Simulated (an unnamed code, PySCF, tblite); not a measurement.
Zinc-blende GaP, lattice parameter a

Reference value: 5.439 Å (measured, static lattice: zero-point anharmonic expansion removed; as tabulated in Mejia-Rodriguez and Trickey (2018), arXiv:1807.09216).

| level (code) | value (Å) | error (%) |
|---|---|---|
| GFN2-xTB (tblite) | 5.687 | +4.56 |
| PBE (unnamed code) | 5.506 | +1.23 |
| PBE-D3(BJ) (unnamed code) | 5.446 | +0.13 |
| r²SCAN (unnamed code) | 5.451 | +0.22 |
| PBE0 (unnamed code) | 5.460 | +0.39 |
| MP2 (PySCF) | 5.493 ± 0.02 | +0.99 |
| CCSD(T) (PySCF) | 5.520 ± 0.02 | +1.49 |

Once the reference is moved by up to 0.10 % (a margin picked here for doubts on the reference and the settings) and values within 0.10 % count as equal, the nearest can be PBE-D3(BJ) (+0.13 %) or r²SCAN (+0.22 %). Farthest off among them: GFN2-xTB (+4.56 %). Within 0.5 %: PBE-D3(BJ), r²SCAN, PBE0. All 7 levels lie above the reference.

A ± on a computed value is a rough bar: the spread of its extrapolation, a floor set from checks against published values, or a statistical error. MP2 and CCSD(T): the Ga 3d shell is left out of the correlation, and the bars don't cover frozen-core and pseudopotential errors, so these misses aren't the levels' alone. GFN2-xTB: the method was fitted mainly to molecules. GFN2-xTB: the run uses a supercell at the zone centre in place of a k mesh. Cutoffs and k meshes differ between the levels. The unnamed code's density-functional and Hartree–Fock values are scalar-relativistic unless marked +SOC, with PAW data made under PBE.

Differences are worked out from the printed values.

The unnamed code is a first-principles code.
